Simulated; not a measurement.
According to plane-wave PAW r²SCAN, Ni in the fcc (Cu type) structure (Fm-3m) relaxes to a = 3.480 Å. Ni has 12 nearest neighbours from 2.46 Å (cuboctahedral).

Electronic character: metallic (no gap). The magnetic state found is ferromagnetic. The net moment is 0.75 μB per atom.

An equation-of-state fit gives a bulk modulus of 2160 kbar.

Measured, for comparison: a (Å) 3.508 [static lattice; 0 K; as given in Daniel Mejia-Rodriguez, S. B. Trickey, Physical review. B. (2018), arXiv:1807.09216] against 3.480; B₀ (GPa) 192 [static lattice; 0 K; as given in Daniel Mejia-Rodriguez, S. B. Trickey, Physical review. B. (2018), arXiv:1807.09216] against 216. The calculation is for a static lattice.

The cell was relaxed with r²SCAN under the symmetry of its start. Magnetic state: ferromagnetic, chosen from 2 collinear starts compared on coarse meshes (ties went to the first, and starts can fall back to one state), not a proven ground state. Textbook magnetic order: ferromagnetic. Other orbital occupations within this spin state were not tried. For itinerant 3d metals, meta-GGAs of the SCAN family and hybrids are commonly reported to give too large moments.

Potentials: the earlier of the program's two PAW sets. The files were generated under PBE; for other functionals the program regenerates the frozen cores, and for LDA and PBEsol the local potential too.
